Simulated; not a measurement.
Antiferromagnetic bcc Cr was calculated with PBE0 (plane waves, PAW).

Numerical settings: plane-wave cutoff 460 eV, 10×10×10 k mesh, Fermi–Dirac smearing 0.05 eV, spin-polarised with opposed moments, scalar-relativistic PAW data made under PBE.

Energies at three volumes about the minimum:

```json
[
 {"V (Å³/atom)": "13.762", "E − E_lowest (meV/atom)": "2.88"},
 {"V (Å³/atom)": "14.166", "E − E_lowest (meV/atom)": "0.00"},
 {"V (Å³/atom)": "14.467", "E − E_lowest (meV/atom)": "2.62"}
]
```

Question: Fit a parabola by hand: where is the minimum, and what is the bulk modulus?

Answer: Slopes: (0.00 − 2.88)/(14.166 − 13.762) = -7.129 and (2.62 − 0.00)/(14.467 − 14.166) = 8.704 meV/Å³. Curvature E″ = 2 × (8.704 − (-7.129))/(14.467 − 13.762) = 44.916 meV/Å⁶. From the middle of the first interval, the slope vanishes at V0 = 13.9640 − (-7.129)/44.916 = 14.123 Å³/atom. B = V0 E″ = 14.123 × 44.916 meV/Å³ × 0.1602 GPa per meV/Å³ = 102 GPa. The full Birch–Murnaghan fit to all volumes gives V0 = 14.114 Å³/atom and B0 = 101 GPa.

Measured, for comparison: bulk modulus 194 GPa (corrected for temperature and zero-point phonon effects, sources range from 174 to 205; as tabulated in Levämäki et al. (2014), arXiv:1402.3671); equilibrium volume per atom 11.91 Å³/atom (corrected for temperature and zero-point phonon effects; as tabulated in Levämäki et al. (2014), arXiv:1402.3671). Computed less measured: bulk modulus -48 % (-42 % to -51 % over the range), equilibrium volume per atom +18.5 %.

Note: this PBE0 run ended in a state with moments of about 3.2 μB per atom (within the atomic spheres) and a gap of about 0.4 eV on the k mesh, whereas real chromium is a metal with much smaller moments, so the large volume and low bulk modulus belong to that large-moment state; the commensurate order stands in for chromium's spin-density wave; the collinear magnetic order is the start's and need not be the measured one.
